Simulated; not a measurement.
# Si₂ (singlet): correlated methods under varied settings at distance Si1–Si2 = 2.505 Å, part 2 of 2

Gaussian basis; the settings change from run to run. The steps go on from the part before.

## Step 6: CCSD/pcseg-2

Input file in.yaml:

```yaml
crystal:
  periodic: [false, false, false]
  atoms:
    - {symbol: Si, position_ang: [0.000000, 0.000000, 0.000000]}
    - {symbol: Si, position_ang: [0.000000, 0.000000, 2.505000]}
basis:
  gaussian: {orbitals: pcseg-2}
magnetization: {spin_polarized: false}
hamiltonian: {xc: {name: PBE0}}
correlation: {method: ccsd, electrons: valence}
```

Command:

```bash
> dft run in.yaml --threads 1 --pin off --events-out ev --progress --plain --max-ram 2393MiB
```

Output, shortened:

```text
Functional definition: PBE0
  name "PBE0"
  cite "Adamo & Barone, J. Chem. Phys. 110, 6158 (1999) doi:10.1063/1.478522"
  cite "Perdew, Burke & Ernzerhof, Phys. Rev. Lett. 77, 3865 (1996) doi:10.1103/PhysRevLett.77.3865"
  parent pbe
[...]
438 factors; integrals over basis functions are off by at most 4.2e-4 eV
[...]
mean field -15744.14147620 eV, -578.5865274880 hartree, gradient 3.7e-6 eV, S^2 0.000000; 5 other end points of the search recorded, 0 dependent functions left out; unrestricted orbitals would lower it
[...]
unrestricted determinant -15721.07415299 eV, -577.7388189955 hartree, S^2 1.7819
10 core orbitals not correlated: weight in the atoms' cores, before any rotation towards them, 1.000 or more for the frozen orbitals, at most 0.000 for the correlated occupied ones
reference -15719.74680656 eV, -577.6900399139 hartree; 4, 4 occupied and 54, 54 virtual orbitals, 438 factors
second order -4.73313910 eV of doubles, -0.13670626 eV of singles
cycle   1  -5.12155565 eV  change   -2.6e-1 eV  update   9.8e-2
[...]
cycle  14  -5.50519922 eV  change    1.8e-6 eV  update   5.3e-6
Total energy: -15725.25200578 eV, -577.8923522537 hartree
```

Wall time 2.8 s (1 thread of Arm Neoverse V1, shared host).

From the report: correlation -5.5052 eV; T1 0.007; largest double amplitude 0.21. The orbitals are Kohn-Sham ones, so correlation energy and T1 don't compare with those on Hartree-Fock orbitals.

## Step 7: BCCD/cc-pVDZ

Input file in.yaml:

```yaml
crystal:
  periodic: [false, false, false]
  atoms:
    - {symbol: Si, position_ang: [0.000000, 0.000000, 0.000000]}
    - {symbol: Si, position_ang: [0.000000, 0.000000, 2.505000]}
basis:
  gaussian: {orbitals: cc-pVDZ}
magnetization: {spin_polarized: true, initial_magnetization: 0}
hamiltonian: {xc: {name: B3LYP}}
correlation: {method: bccd, electrons: outside_noble_gas}
output: {forces: true}
```

Same command.

Output, shortened:

```text
Functional definition: B3LYP
  name "B3LYP"
  cite "Stephens, Devlin, Chabalowski & Frisch, J. Phys. Chem. 98, 11623 (1994) doi:10.1021/j100096a001"
  cite "Becke, Phys. Rev. A 38, 3098 (1988) doi:10.1103/PhysRevA.38.3098"
  cite "Lee, Yang & Parr, Phys. Rev. B 37, 785 (1988) doi:10.1103/PhysRevB.37.785"
  cite "Vosko, Wilk & Nusair, Can. J. Phys. 58, 1200 (1980) doi:10.1139/p80-159"
[...]
370 factors; integrals over basis functions are off by at most 1.3e-3 eV
[...]
mean field -15752.09687777 eV, -578.8788831033 hartree, gradient 1.6e-6 eV, S^2 1.005087; 20 other end points of the search recorded, 0 dependent functions left out
10 core orbitals not correlated: weight in the atoms' cores, before any rotation towards them, 1.000 or more for the frozen orbitals, at most 0.000 for the correlated occupied ones
reference -15720.60060868 eV, -577.7214165631 hartree; 4, 4 occupied and 22, 22 virtual orbitals, 370 factors
second order -3.99475491 eV of doubles, -0.17486010 eV of singles
cycle   1  -4.56499409 eV  change   -4.0e-1 eV  update   8.1e-2
[...]
cycle  15  -4.83639904 eV  change    1.3e-7 eV  update   1.2e-7
WARN: the results are in doubt because among natural orbitals full CI differs from the method by +0.220 eV
[...]
Total energy: -15725.43700772 eV, -577.8991509496 hartree
Atom 0 at     0.000000     0.000000     0.000000 Å, force     0.000000    -0.000000     1.875156 eV/Å
Atom 1 at     0.000000     0.000000     2.505000 Å, force     0.000000     0.000000    -1.875156 eV/Å
Dipole moment:     0.000000    -0.000000    -0.000000 e Å
In doubt: among natural orbitals full CI differs from the method by +0.220 eV
```

Wall time 13 s (1 thread of Arm Neoverse V1, shared host).

From the report: ⟨S²⟩ of the determinant 1.005 (pure singlet: 0.00); correlation -4.8364 eV; largest double amplitude 0.15. The determinant is far from a pure spin state, so its energy mixes those of several spin states (harmless only where they are near-degenerate, as at dissociation). The program marks this result as in doubt; its last lines say why.

## Step 8: MP2 on UHF/cc-pVDZ

in.yaml, as its differences from that of step 7:

```diff
@@ -8,4 +8,4 @@
 magnetization: {spin_polarized: true, initial_magnetization: 0}
-hamiltonian: {xc: {name: B3LYP}}
-correlation: {method: bccd, electrons: outside_noble_gas}
+hamiltonian: {pseudopotentials: {relativity: none}}
+correlation: {method: mp2, electrons: valence}
 output: {forces: true}
```

Launched as before.

Output, shortened:

```text
Functional definition: HF
  name "HF"
  cite "Fock, Z. Phys. 61, 126 (1930) doi:10.1007/BF01340294"
  parent pbe
[...]
370 factors; integrals over basis functions are off by at most 1.3e-3 eV
[...]
mean field -15721.16608478 eV, -577.7421974264 hartree, gradient 9.8e-8 eV, S^2 1.775640; 23 other end points of the search recorded, 0 dependent functions left out
10 core orbitals not correlated: weight in the atoms' cores, before any rotation towards them, 1.000 or more for the frozen orbitals, at most 0.000 for the correlated occupied ones
reference -15721.16608478 eV, -577.7421974264 hartree; 4, 4 occupied and 22, 22 virtual orbitals, 370 factors
second order -2.80097417 eV of doubles, -0.00000000 eV of singles
[...]
Total energy: -15723.96705895 eV, -577.8451313287 hartree
Atom 0 at     0.000000     0.000000     0.000000 Å, force    -0.000000    -0.000000     1.611963 eV/Å
Atom 1 at     0.000000     0.000000     2.505000 Å, force    -0.000000     0.000000    -1.611963 eV/Å
Dipole moment:    -0.000000    -0.000000     0.000000 e Å
```

It took 2.6 s on 1 thread of Arm Neoverse V1, shared host.

From the report: ⟨S²⟩ of the determinant 1.776 (pure singlet: 0.00). The determinant is far from a pure spin state, so its energy mixes those of several spin states (harmless only where they are near-degenerate, as at dissociation).

## Step 9: BCCD on UHF/def2-SVP

Input file in.yaml:

```yaml
crystal:
  periodic: [false, false, false]
  atoms:
    - {symbol: Si, position_ang: [0.000000, 0.000000, 0.000000]}
    - {symbol: Si, position_ang: [0.000000, 0.000000, 2.505000]}
basis:
  gaussian: {orbitals: def2-SVP}
magnetization: {spin_polarized: true, initial_magnetization: 0}
correlation: {method: bccd, electrons: all, diis_vectors: 1}
```

The command is unchanged.

Output, shortened:

```text
Functional definition: HF
  name "HF"
  cite "Fock, Z. Phys. 61, 126 (1930) doi:10.1007/BF01340294"
  parent pbe
[...]
332 factors; integrals over basis functions are off by at most 1.3e-3 eV
[...]
mean field -15715.90334934 eV, -577.5487954663 hartree, gradient 1.2e-7 eV, S^2 1.768051; 38 other end points of the search recorded, 0 dependent functions left out
determinant -15715.90334934 eV, -577.5487954663 hartree, with singles and doubles -15720.19976877 eV, -577.7066859681 hartree
determinant -15715.80711874 eV, -577.5452590570 hartree, with singles and doubles -15720.47545109 eV, -577.7168171065 hartree
determinant -15715.65540275 eV, -577.5396835972 hartree, with singles and doubles -15720.07350648 eV, -577.7020459148 hartree
determinant -15715.62561600 eV, -577.5385889545 hartree, with singles and doubles -15720.53706120 eV, -577.7190812363 hartree
[...]
determinant -15715.65540275 eV, -577.5396835972 hartree, with singles and doubles -15720.11040403 eV, -577.7034018744 hartree
determinant -15715.62561600 eV, -577.5385889545 hartree, with singles and doubles -15720.53934225 eV, -577.7191650634 hartree
determinant -15715.62554892 eV, -577.5385864891 hartree, with singles and doubles -15720.53982981 eV, -577.7191829810 hartree
determinant -15714.94151663 eV, -577.5134487661 hartree, with singles and doubles -15720.12538969 eV, -577.7039525874 hartree
[...]
reference -15715.62554892 eV, -577.5385864891 hartree; 14, 14 occupied and 22, 22 virtual orbitals, 332 factors
second order -4.07657371 eV of doubles, -0.00000000 eV of singles
cycle   1  -4.90048983 eV  change    1.4e-2 eV  update   5.2e-3
[...]
cycle   9  -4.90044677 eV  change    2.6e-6 eV  update   1.7e-5
WARN: the results are in doubt because among natural orbitals full CI differs from the method by +0.247 eV
Total energy: -15720.52599568 eV, -577.7186745862 hartree
In doubt: among natural orbitals full CI differs from the method by +0.247 eV
```

Wall time 30 s (1 thread of Arm Neoverse V1, shared host).

From the report: ⟨S²⟩ of the determinant 1.011 (pure singlet: 0.00); correlation -4.9004 eV; largest double amplitude 0.16. The determinant is far from a pure spin state, so its energy mixes those of several spin states (harmless only where they are near-degenerate, as at dissociation). Mind the lines of doubt at the end of the log.

## Step 10: CCSD(T) on UHF/aug-cc-pVDZ

Input file in.yaml:

```yaml
crystal:
  periodic: [false, false, false]
  atoms:
    - {symbol: Si, position_ang: [0.000000, 0.000000, 0.000000]}
    - {symbol: Si, position_ang: [0.000000, 0.000000, 2.505000]}
basis:
  gaussian: {orbitals: aug-cc-pVDZ}
magnetization: {spin_polarized: true, initial_magnetization: 0}
correlation: {method: ccsd_t, electrons: outside_noble_gas}
accuracy: high
```

Launched as before.

Output, shortened:

```text
Functional definition: HF
  name "HF"
  cite "Fock, Z. Phys. 61, 126 (1930) doi:10.1007/BF01340294"
  parent pbe
[...]
951 factors; integrals over basis functions are off by at most 3.2e-9 eV
[...]
mean field -15721.23653524 eV, -577.7447864331 hartree, gradient 7.4e-9 eV, S^2 1.768125; 40 other end points of the search recorded, 0 dependent functions left out
determinant -15721.23653524 eV, -577.7447864331 hartree, with singles and doubles -15725.40730434 eV, -577.8980593708 hartree
determinant -15721.18149653 eV, -577.7427637980 hartree, with singles and doubles -15725.72157125 eV, -577.9096084665 hartree
determinant -15721.05970814 eV, -577.7382881573 hartree, with singles and doubles -15725.78571925 eV, -577.9119658620 hartree
determinant -15721.01986515 eV, -577.7368239544 hartree, with singles and doubles -15725.28688647 eV, -577.8936340954 hartree
[...]
determinant -15721.01986515 eV, -577.7368239544 hartree, with singles and doubles -15725.32779095 eV, -577.8951373074 hartree
determinant -15720.35722289 eV, -577.7124723004 hartree, with singles and doubles -15725.34689726 eV, -577.8958394513 hartree
[...]
10 core orbitals not correlated: weight in the atoms' cores, before any rotation towards them, 1.000 or more for the frozen orbitals, at most 0.000 for the correlated occupied ones
reference -15721.05970814 eV, -577.7382881573 hartree; 4, 4 occupied and 40, 40 virtual orbitals, 951 factors
second order -3.81352708 eV of doubles, -0.00000000 eV of singles
cycle   1  -4.71899957 eV  change   -4.4e-7 eV  update   1.5e-6
[...]
cycle  17  -4.71900009 eV  change  -2.4e-10 eV  update  6.0e-10
perturbative correction -0.29676370 eV, -0.0109058648 hartree
WARN: the results are in doubt because among natural orbitals full CI differs from the method by +0.394 eV
Total energy: -15726.07547193 eV, -577.9226140767 hartree
In doubt: among natural orbitals full CI differs from the method by +0.394 eV
```

It took 38 s on 1 thread of Arm Neoverse V1, shared host.

From the report: ⟨S²⟩ of the determinant 1.018 (pure singlet: 0.00); correlation -5.0158 eV; T1 0.019; largest double amplitude 0.13. The determinant is far from a pure spin state, so its energy mixes those of several spin states (harmless only where they are near-degenerate, as at dissociation). The program marks this result as in doubt; its last lines say why.

## Step 11: The runs in one table

 † marks a result that the program doubts.

| level | correlated | functions | energy (eV) | time |
| --- | --- | --- | --- | --- |
| CCSDT(Q)/B on RHF/cc-pVDZ | outside noble gas | 36 | -15725.6162 | 2.3 s |
| CCSD(T)/STO-3G (on PBE orbitals) † | all | 18 | -15539.3781 | 4.3 s |
| HF/def2-SVPD |  | 48 | -15715.0083 | 0.21 s |
| MRCISD+Q(relaxed)(8,6)/cc-pVDZ (excited root 2 of an average) | outside noble gas | 36 | -15725.5160 | 3.7 s |
| CCSD/pcseg-2 (on PBE0 orbitals) | valence | 68 | -15725.2520 | 2.8 s |
| BCCD/cc-pVDZ (on B3LYP orbitals) † | outside noble gas | 36 | -15725.4370 | 13 s |
| MP2 on UHF/cc-pVDZ | valence | 36 | -15723.9671 | 2.6 s |
| BCCD on UHF/def2-SVP † | all | 36 | -15720.5260 | 30 s |
| CCSD(T) on UHF/aug-cc-pVDZ † | outside noble gas | 54 | -15726.0755 | 38 s |

## Step 12: Results

This closing draws on all 2 parts.

```
quantity                               value
    runs                                   9
quickest                HF/def2-SVPD, 0.21 s
 slowest  CCSD(T) on UHF/aug-cc-pVDZ †, 38 s
```

What this shows: Total energies in different bases, with other cores or another treatment of relativity can't be set against each other. CCSD(T) on UHF/aug-cc-pVDZ † took 181 times as long as HF/def2-SVPD; the jobs differ in more than the method.
